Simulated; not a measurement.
System: fcc Cu. Method: PBEsol (PAW).

Settings: plane-wave cutoff 520 eV, 30×30×30 k mesh, Fermi–Dirac smearing of the program's default width, no spin polarisation, scalar-relativistic PAW data made under PBE.

Computed at the level's own relaxed cell.

Elastic tensor (GPa, Voigt notation, ions relaxed):

```
  211.1   146.9   146.9     0.0     0.0     0.0
  146.9   211.1   146.9     0.0     0.0     0.0
  146.9   146.9   211.1     0.0     0.0     0.0
    0.0     0.0     0.0    95.9     0.0     0.0
    0.0     0.0     0.0     0.0    95.9     0.0
    0.0     0.0     0.0     0.0     0.0    95.9
```

Problem. Work out the Voigt, Reuss and Hill averages of the bulk and shear moduli, Young's modulus and Poisson's ratio from the printed constants.

Solution. K_V = [C11 + C22 + C33 + 2(C12 + C13 + C23)]/9 = [633.3 + 2 × 440.7]/9 = 168.3 GPa. G_V = [633.3 − 440.7 + 3 × 287.7]/15 = 70.4 GPa. From the compliances S = C⁻¹, K_R = 168.3 and G_R = 53.4 GPa. Hill means: K = 168.3, G = 61.9 GPa. E = 9KG/(3K + G) = 165 GPa, ν = (3K − 2G)/(6K + 2G) = 0.34, K/G = 2.72.

Measured, for comparison: elastic constant C11 176 GPa, elastic constant C12 125 GPa, elastic constant C44 81.8 GPa (0 K, extrapolated to 0 K; zero-point effects included; as tabulated in Malica and Corso (2021), arXiv:2109.00459). Computed less measured: elastic constant C11 +20 %, elastic constant C12 +18 %, elastic constant C44 +17 %.

The computed numbers hold no vibrational or temperature effects.

The program is a quantum-chemistry and plane-wave code.
